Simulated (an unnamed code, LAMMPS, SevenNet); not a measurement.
# Bulk modulus B0 of rock-salt BaO: levels of theory against measurement

Reference value: 74.1 GPa (measured, 300 K, no zero-point or thermal correction; as tabulated in Santana et al. (2016), arXiv:1608.06321).

```json
[
 {"level (code)": "ionic model bush1994 (shell model, LAMMPS)", "value (GPa)": "106", "cell (Å³/atom)": "20.74"},
 {"level (code)": "SevenNet-l3i5", "value (GPa)": "68.9", "cell (Å³/atom)": "22.09"},
 {"level (code)": "LDA (unnamed code)", "value (GPa)": "85.9", "cell (Å³/atom)": "20.06"},
 {"level (code)": "PBE (unnamed code)", "value (GPa)": "69.1", "cell (Å³/atom)": "21.65"},
 {"level (code)": "PBEsol+SOC (unnamed code)", "value (GPa)": "___", "cell (Å³/atom)": "20.68"},
 {"level (code)": "revPBE (unnamed code)", "value (GPa)": "63.3", "cell (Å³/atom)": "22.21"},
 {"level (code)": "RPBE (unnamed code)", "value (GPa)": "___", "cell (Å³/atom)": "22.43"},
 {"level (code)": "PBE-D3(BJ) (unnamed code)", "value (GPa)": "73.3", "cell (Å³/atom)": "21.12"},
 {"level (code)": "PBEsol-D3(BJ) (unnamed code)", "value (GPa)": "___", "cell (Å³/atom)": "20.13"},
 {"level (code)": "rVV10 (unnamed code)", "value (GPa)": "74.0", "cell (Å³/atom)": "21.65"},
 {"level (code)": "PBE0-D3(BJ) (unnamed code)", "value (GPa)": "___", "cell (Å³/atom)": "20.57"},
 {"level (code)": "Hartree–Fock (unnamed code)", "value (GPa)": "72.6", "cell (Å³/atom)": "22.38"}
]
```

### Question
Complete the blanks.

### Answer

- PBEsol+SOC (unnamed code), value (GPa): 77.8
- RPBE (unnamed code), value (GPa): 61.4
- PBEsol-D3(BJ) (unnamed code), value (GPa): 83.6
- PBE0-D3(BJ) (unnamed code), value (GPa): 81.2

Differences against the reference: ionic model bush1994 +43 %, SevenNet-l3i5 -7.0 %, LDA +15.9 %, PBE -6.7 %, PBEsol+SOC +5.0 %, revPBE -14.6 %, RPBE -17.1 %, PBE-D3(BJ) -1.1 %, PBEsol-D3(BJ) +12.8 %, rVV10 -0.1 %, PBE0-D3(BJ) +9.6 %, Hartree–Fock -2.0 %.

The reference is not for a static lattice or low temperature, so close values are not ranked against it. Off by more than 20 %, or 28 % on the side where a correction would as a rule narrow the miss (bounds picked here): ionic model bush1994 (+43 %).

The measured value isn't corrected to a static lattice, so vibrations enter the comparison. A static lattice is as a rule stiffer than a warm one, by over a tenth in soft solids.  Each level is taken at its own relaxed cell. Cutoffs and k meshes differ between the levels. The unnamed code's density-functional and Hartree–Fock values are scalar-relativistic unless marked +SOC, with PAW data made under PBE.

Empirical potentials (ionic model bush1994) are fitted to chosen data: where that held the value shown, agreement is built in, and what lay outside the fit can be far off. Machine-learned potentials (SevenNet-l3i5) are trained on DFT data: a solid inside that data is no test of them.

Differences are worked out from the printed values.
